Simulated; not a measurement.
According to HSE06 (plane waves, PAW), KI in the rock salt structure (Fm-3m) relaxes to a = 7.144 Å. K has 6 nearest neighbours from 3.57 Å (octahedral); I has 6 nearest neighbours from 3.57 Å (octahedral).

It is gapped at this level: 4.88 eV (direct). The valence maximum lies at Γ and the conduction minimum at Γ.

An equation-of-state fit gives a bulk modulus of 11.1 GPa. Bader charges are K +0.84, I -0.84 e.

Measured, for comparison: gap (eV) 6.10 [temperature not stated; as given in arXiv:cond-mat/9809176] against 4.88 (no spin–orbit coupling); B₀ (GPa) 12.7 [0 K or low temperature; 4 K; as given in Klaus Doll, Hermann Stoll, Physical review. B, Condensed matter (1998), arXiv:cond-mat/9801031] against 11.1. The calculation is for a static lattice.

The cell was relaxed with HSE06 under the symmetry of its start. The hybrid was solved on a coarse mesh, the path and, where they were found, the r²SCAN edge points; its band edges are the extreme levels among these. Spin–orbit coupling is left out wherever it is not named.

Potentials: the later of the program's two PAW sets.
